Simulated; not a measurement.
With the unnamed program at the LDA level (PAW), Fe in the bcc (W type) structure (Im-3m) relaxes to a = 2.751 Å.

Electronic character: metallic (no gap). The magnetic state found is ferromagnetic. The net moment is 2.01 μB per atom.

An equation-of-state fit gives a bulk modulus of 251 GPa. The relaxed-ion elastic constants in GPa are C11 = 352, C12 = 197, C44 = 153. The elastic constants imply a Debye temperature near 551 K.

Measured, for comparison: a (Å) 2.853 [static lattice; 0 K; as given in Daniel Mejia-Rodriguez, S. B. Trickey, Physical review. B. (2018), arXiv:1807.09216] against 2.751; B₀ (GPa) 174 [static lattice; 0 K; as given in H. Levämäki, M. P. J. Punkkinen, K. Kokko et al., Physical Review B (2014), arXiv:1402.3671] against 251; C11 (GPa) 243 [0 K or low temperature; 4 K; as given in Xianwei Sha, R. E. Cohen, Physical Review B (2006), arXiv:cond-mat/0612308] against 352. The calculation is for a static lattice.

The LDA relaxation kept the symmetry of its start. Spin order of the final state: ferromagnetic, chosen from 3 collinear starts compared on coarse meshes (ties went to the first, and starts can fall back to one state), not a proven ground state. Textbook magnetic order: ferromagnetic. As this level gives no gap, shear constants depend on the k-mesh and smearing (Fermi–Dirac, 0.1 eV here).

Potentials: the later of the program's two PAW sets.
